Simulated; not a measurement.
According to plane-wave PAW PBE, HfS2 in the CdI2 type structure (P-3m1) relaxes to a = 3.652 Å, c = 6.863 Å. Hf has 6 nearest neighbours from 2.56 Å (octahedral); S has 3 nearest neighbours from 2.56 Å (trigonal pyramidal). Against the elements it lies at -1577 meV/atom, with no fitted shifts.

It is gapped at this level: 1.25 eV (indirect). The valence maximum lies at Γ and the conduction minimum at L (3 equivalent valleys). The electron mass is 0.24, 1.9, 4.0 mₑ (principal values).

Measured, for comparison: gap (eV) 1.80 [fundamental, indirect; temperature not stated; as given in Miłosz Rybak, Tomasz Woźniak, Magdalena Birowska et al., Nanomaterials (2022), arXiv:2210.12074] against 1.25 (no spin–orbit coupling); a (Å) 3.635 [temperature not stated; as given in Torbjörn Björkman, The Journal of Chemical Physics (2014), arXiv:1406.2436] against 3.652; c (Å) 5.830 [temperature not stated; as given in Torbjörn Björkman, The Journal of Chemical Physics (2014), arXiv:1406.2436] against 6.863 (so far off that another phase or state, or a fault of the measured value, is possible). The calculation is for a static lattice.

The PBE relaxation kept the symmetry of its start. No spin polarisation was allowed. The volume lies over 15 % above that of the usual cell of this phase: another minimum, or an error of the functional. A crystal of weakly bound layers computed without a dispersion correction: the cell and the soft elastic constants depend strongly on that. The references are the lowest solids computed at this level, not always the standard phases. Spin–orbit coupling is left out wherever it is not named.

Potentials: the later of the program's two PAW sets.
